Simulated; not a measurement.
Work function of relaxed, unreconstructed slabs of fcc Al (eV), each level at its own lattice constant:

```json
[
 {"face": "(100)", "atoms in the slab": "6 (LDA: 8)", "LDA": "?", "PBE": "4.23", "PBEsol": "4.29"},
 {"face": "(110)", "atoms in the slab": "12", "LDA": "4.19", "PBE": "4.04", "PBEsol": "4.08"},
 {"face": "(111)", "atoms in the slab": "6", "LDA": "4.19", "PBE": "4.04", "PBEsol": "4.09"},
 {"face": "(211)", "atoms in the slab": "24", "LDA": "4.31", "PBE": "4.16", "PBEsol": "4.21"}
]
```

Task: Estimate the withheld value from the difference of LDA and PBE on the other faces.

Result: Differences: (110) 0.15, (111) 0.15, (211) 0.15; mean 0.15. For the (100) face: 4.23 + (0.15) = 4.38 eV. The run gives 4.39 eV.

Measured: (100) 4.31 eV (measured, temperature not stated, sources range from 4.31 to 4.42; as tabulated in Tran et al. (2019), arXiv:1902.07811); (110) 4.23 ± 0.1 eV (measured, temperature not stated, sources range from 4.06 to 4.23; as tabulated in Patra et al. (2017), arXiv:1702.08515); (111) 4.32 eV (measured, temperature not stated, sources range from 4.23 to 4.32; as tabulated in Tran et al. (2019), arXiv:1902.07811).

The program's density-functional and Hartree–Fock values are scalar-relativistic unless marked +SOC, with PAW data made under PBE.

The program is a code for electronic structure.
